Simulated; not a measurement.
NiBr2 in space group R-3m (No. 166; Ni on 3a, Br on 6c), PBE (plane waves, PAW), all energies at zero smearing, with the estimated change up to a 700 eV cutoff added, with one set of potentials and settings (totals compare only within such a set). Cell of 3 atoms (1 Ni, 2 Br): -11407.277 eV.

| element | reference phase | E (eV/atom) |
|---|---|---|
| Ni | Fm-3m, 1 atoms in the cell, spin-polarised | -5839.7239 |
| Br | Cmce, 4 atoms in the cell | -2783.1821 |

Formation energy per atom, worked out: (-11407.277 − 1×(-5839.7239) − 2×(-2783.1821))/3 = -0.396 eV/atom (-38 kJ per mol of atoms), at 0 K, without zero-point energy or fitted corrections.

Measured, for comparison: ΔH_f (eV/atom) -0.74 [room temperature; 298 K; as given in Amanda Wang, Ryan Kingsbury, Matthew McDermott et al., Scientific Reports (2021), doi:10.1038/s41598-021-94550-5] against -0.40. The calculation is for a static lattice.

The workflow started from a Materials Project entry (that database holds measured and hypothetical structures alike); the Crystallography Open Database files this formula in space group No. 166, but the cells were not matched. Its standing as an ambient phase is unchecked. The PBE relaxation kept the symmetry of its start; whether a distortion lowers the energy is not shown. Magnetic state: ferromagnetic, chosen from 4 collinear starts compared on coarse meshes (ties went to the first, and starts can fall back to one state), not a proven ground state. The volume lies over 15 % above that of the usual cell of this phase: another minimum, or an error of the functional. No Hubbard U is applied. A crystal of weakly bound layers computed without a dispersion correction: the cell and the soft elastic constants depend strongly on that. The references are the lowest solids computed at this level, not always the standard phases.

Potentials: the later of the program's two PAW sets.
